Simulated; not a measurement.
In DFT-PBEsol with PAW potentials, SnO2 in the rutile structure (P4_2/mnm) relaxes to a = 4.769 Å, c = 3.212 Å. Sn has 6 nearest neighbours from 2.07 Å (octahedral); O has 3 nearest neighbours from 2.07 Å (trigonal planar). Against the elements it lies at -1.69 eV/atom, with no fitted shifts.

The Kohn–Sham gap is 0.92 eV (direct). The valence maximum lies at Γ and the conduction minimum at Γ. HSE06 on the same cell gives 2.75 eV. Gap from PBEsol with spin–orbit coupling: 0.93 eV. The electron mass is 0.17, 0.19, 0.19 mₑ (principal values). The hole mass is 1.3, 1.3, 1.7 mₑ (principal values).

The bulk modulus is 185 GPa. The relaxed-ion elastic constants in GPa are C11 = 230, C12 = 161, C13 = 143, C33 = 404, C44 = 89.5, C66 = 191. The elastic constants imply a Debye temperature near 519 K. Perturbation theory gives ε∞ = 4.59 (xx = yy), 4.90 (zz). Born charges are Sn +4.28, O -2.14 e.

Measured, for comparison: a (Å) 4.737 [room temperature; as given in Zenji Hiroi, Progress in Solid State Chemistry (2015), arXiv:1503.02262] against 4.769; c (Å) 3.186 [room temperature; as given in Zenji Hiroi, Progress in Solid State Chemistry (2015), arXiv:1503.02262] against 3.212; ε∞ 4.06 [temperature not stated; as given in Jiangang He, Cesare Franchini, Journal of Physics Condensed Matter (2017), arXiv:1706.08159] against 4.70. The calculation is for a static lattice.

The PBEsol relaxation kept the symmetry of its start. The references are the lowest solids computed at this level, not always the standard phases (solids in place of the gases). Spin–orbit coupling is left out wherever it is not named.

Potentials: the later of the program's two PAW sets.
